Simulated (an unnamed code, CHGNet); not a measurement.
Ladder of methods for the enthalpy of formation of CsCl-type TlCl

Reference value: -1.058 ± 0.009 eV/atom (measured, 298 K, copied from a table, unchecked, not corrected to a static lattice; as tabulated in Wang et al. (2021), doi:10.1038/s41598-021-94550-5).

```
level (code)           value (eV/atom)  difference (eV/atom)
---------------------  ---------------  --------------------
CHGNet 0.3.0 (CHGNet)           -1.295                -0.237
LDA (unnamed code)                    -1.049                +0.009
PBE (unnamed code)                    -1.007                +0.051
PBEsol (unnamed code)                 -0.969                +0.089
PBE-D3(BJ) (unnamed code)             -1.106                -0.048
PBE-D4 (unnamed code)                 -1.217                -0.159
HSE06 (unnamed code)                  -1.036                +0.022
```

Leaving aside CHGNet 0.3.0, which can be fitted to such values or carry a doubt: Nearest, and too close to rank with a margin of 0.030 eV/atom (twice that across the reference) picked here for doubts on the reference and the settings, and for temperature and zero-point motion: LDA (+0.009 eV/atom), HSE06 (+0.022 eV/atom), PBE-D3(BJ) (-0.048 eV/atom). PBE-D4 (-0.159 eV/atom) misses by most. Within 0.1 eV/atom: LDA, PBE, PBEsol, PBE-D3(BJ), HSE06. Of the first-principles levels, DFT without exact exchange (LDA, PBE, PBEsol, PBE-D3(BJ)) would do here.

The reference has no zero-point or thermal correction, while the calculations are for a static lattice, so the differences are not the levels' errors alone.  Density-functional levels without +SOC have no spin–orbit coupling, which shifts binding energies of heavy elements. CHGNet 0.3.0: a reference is a gas molecule, outside the model's training data. CHGNet 0.3.0: the energies of CHGNet 0.3.0 hold corrections fitted to measured formation enthalpies. HSE06: hybrids on metals are sensitive to the k mesh and can open a false gap. Each level is taken at its own relaxed cell of TlCl; the HSE06 energy of hcp Tl metal comes from a single-point run. PBE-D3(BJ) and PBE-D4: the runs warned that a distance in the relaxed geometry lies near a switch of the dispersion term, which can move the cell. The unnamed code's density-functional and Hartree–Fock values are scalar-relativistic unless marked +SOC, with PAW data made under PBE.

Machine-learned potentials (CHGNet 0.3.0) are trained on DFT data, which may include these solids.

Differences are worked out from the printed values.

The unnamed code is a quantum-chemistry and plane-wave program.
